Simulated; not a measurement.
# SiH4+ (quartet): inputs that go wrong

3 inputs are run for SiH4+ (quartet) as typed; the log has to tell whether the result can be used and what must change.

Program: an electronic-structure code, Gaussian basis. Level of theory: the settings change from run to run. These are calculated values, not measurements.

11 further runs of the same task are left out: 3 that didn't finish, 8 set aside as unsound or not needed.

## Step 1: The system

The geometry is a PBE0/def2-TZVP stationary point (not a proven minimum) of the parent state, kept for this charge and spin.

5 atoms, charge 1, spin multiplicity 4.

Atoms are counted from 1 here; the program's logs count them from 0.

Bond lengths: Si1–H2 1.538 Å, Si1–H3 1.538 Å, Si1–H4 1.538 Å, Si1–H5 1.538 Å. Angles: H2–Si1–H3 90.0°, H2–Si1–H4 90.0°, H2–Si1–H5 180.0°, H3–Si1–H4 180.0°, H3–Si1–H5 90.0°, H4–Si1–H5 90.0°.

Coordinates:

| atom | x (Å) | y (Å) | z (Å) |
| --- | --- | --- | --- |
| Si1 | 0.0000 | 0.0000 | 0.0000 |
| H2 | -0.0112 | 1.0909 | 1.0838 |
| H3 | -0.0168 | -1.0838 | 1.0907 |
| H4 | 0.0168 | 1.0838 | -1.0907 |
| H5 | 0.0112 | -1.0909 | -1.0838 |

## Step 2: Try 1

Input file in.yaml:

```yaml
crystal:
  periodic: [false, false, false]
  atoms:
    - {symbol: Si, position_ang: [0.000000, 0.000000, 0.000000]}
    - {symbol: H, position_ang: [-0.011166, 1.090859, 1.083779]}
    - {symbol: H, position_ang: [-0.016843, -1.083830, 1.090736]}
    - {symbol: H, position_ang: [0.016843, 1.083830, -1.090736]}
    - {symbol: H, position_ang: [0.011166, -1.090859, -1.083779]}
basis:
  gaussian: {orbitals: 6-31G}
total_charge: 1
magnetization: {spin_polarized: true, initial_magnetization: 3}
hamiltonian: {xc: {name: PBE0}}
correlation: {method: ccsd, electrons: outside_noble_gas}
scf: {omitted_lower_state_checks: [cluster_reference]}
nroots: 3
output: {forces: true}
```

On the command line:

```sh
> dft run in.yaml --threads 1 --pin off --events-out ev --progress --plain --max-ram 2393MiB
```

Standard output:

```text
Error: YAML parse error: error: line 16 column 1: unknown field `nroots`, expected one of crystal, accuracy, basis, kpoints, hamiltonian, magnetization, projection, total_charge, correlation, batch, efield, external_charges, scf, relax, neb, saddle, md, ramp, phonons, dielectric, real_time, elastic, magnetic_configurations, gw, evaluate, workflow, output, checkpoint, execution
  --> <input>:16:1
   |
14 | correlation: {method: ccsd, electrons: outside_noble_gas}
15 | scf: {omitted_lower_state_checks: [cluster_reference]}
16 | nroots: 3
   | ^ unknown field `nroots`, expected one of crystal, accuracy, basis, kpoints, hamiltonian, magnetization, projection, total_charge, correlation, batch, efield, external_charges, scf, relax, neb, saddle, md, ramp, phonons, dielectric, real_time, elastic, magnetic_configurations, gw, evaluate, workflow, output, checkpoint, execution
17 | output: {forces: true}
   |
```

It took 0.03 s on 1 thread of Intel Xeon Platinum 8259CL at 2.50GHz, shared host.

Diagnosis: The run was refused. The input holds a key that the program doesn't read here. To mend it, remove it or spell it as the reference does.

## Step 3: Try 2

Input file in.yaml:

```yaml
crystal:
  periodic: [false, false, false]
  atoms:
    - {symbol: Si, position_ang: [0.000000, 0.000000, 0.000000]}
    - {symbol: H, position_ang: [-0.011166, 1.090859, 1.083779]}
    - {symbol: H, position_ang: [-0.016843, -1.083830, 1.090736]}
    - {symbol: H, position_ang: [0.016843, 1.083830, -1.090736]}
    - {symbol: H, position_ang: [0.011166, -1.090859, -1.083779]}
basis:
  gaussian: {orbitals: def2-mTZVP}
total_charge: 1
magnetization: {spin_polarized: false, initial_magnetization: 4}
correlation: {method: ccsdt_q_b, electrons: outside_noble_gas, diis_vectors: 1}
```

Same command.

Standard output:

```text
Error: a molecule whose nuclei and cores have a total charge of 18 cannot have a net charge of 1 together with 4 unpaired electrons
```

Run time: 0.03 s. Hardware: 1 thread of Intel Xeon Platinum 8259CL at 2.50GHz, shared host.

Diagnosis: The run was refused. The number of unpaired electrons doesn't fit the electron count. To mend it, make charge and initial_magnetization agree.

## Step 4: Try 3

Input file in.yaml:

```yaml
crystal:
  periodic: [false, false, false]
  atoms:
    - {symbol: Si, position_ang: [0.000000, 0.000000, 0.000000]}
    - {symbol: H, position_ang: [-0.011166, 1.090859, 1.083779]}
    - {symbol: H, position_ang: [-0.016843, -1.083830, 1.090736]}
    - {symbol: H, position_ang: [0.016843, 1.083830, -1.090736]}
    - {symbol: H, position_ang: [0.011166, -1.090859, -1.083779]}
basis:
  gaussian: {orbitals: "6-31++G**"}
total_charge: 1
magnetization: {spin_polarized: false, initial_magnetization: 3}
correlation: {active_space: {ras: {orbitals: [7, 3, 37], electrons: 18, max_holes: 2, max_particles: 2}, fixed_orbitals: true}}
output: {forces: true}
```

The command is unchanged.

Standard output:

```text
Functional definition: HF
  name "HF"
  cite "Fock, Z. Phys. 61, 126 (1930) doi:10.1007/BF01340294"
  parent pbe
  exchange = exact_x
  correlation = 0
417 factors; integrals over basis functions are off by at most 1.9e-3 eV
mean field evaluation 1: about -7907.2692 eV, gradient 1.0e1 eV
mean field evaluation 2: about -7907.2991 eV, gradient 1.0e1 eV
mean field evaluation 4: about -7908.4189 eV, gradient 1.1e0 eV
mean field evaluation 8: about -7908.4399 eV, gradient 5.5e-4 eV
mean field evaluation 16: about -7908.4399 eV, gradient 1.1e-3 eV
mean field evaluation 32: about -7908.4394 eV, gradient 1.8e-1 eV
mean field -7908.43989708 eV, -290.6298056845 hartree, gradient 1.1e-6 eV, S^2 3.750000; 3 other end points of the search recorded, 0 dependent functions left out
reference -7908.43989708 eV, -290.6298056845 hartree; 10, 7 occupied and 37, 40 virtual orbitals, 417 factors
Error: 18 electrons in 47 orbitals form no window around the highest filled level of the reference
```

Wall time 0.48 s (1 thread of Intel Xeon Platinum 8259CL at 2.50GHz, shared host).

Diagnosis: The run stopped with an error. The electron count of the restricted space is wrong. To mend it, count the correlated electrons again.

## Step 5: Summary

| try | level | ended | cause | time |
| --- | --- | --- | --- | --- |
| 1 | CCSD/6-31G | refused | the input holds a key that the program doesn't read here | 0.03 s |
| 2 | CCSDT(Q)/B on ROHF/def2-mTZVP | refused | the number of unpaired electrons doesn't fit the electron count | 0.03 s |
| 3 | CISD/6-31++G** | stopped by an error | the electron count of the restricted space is wrong | 0.48 s |

2 refused, 1 stopped by an error.
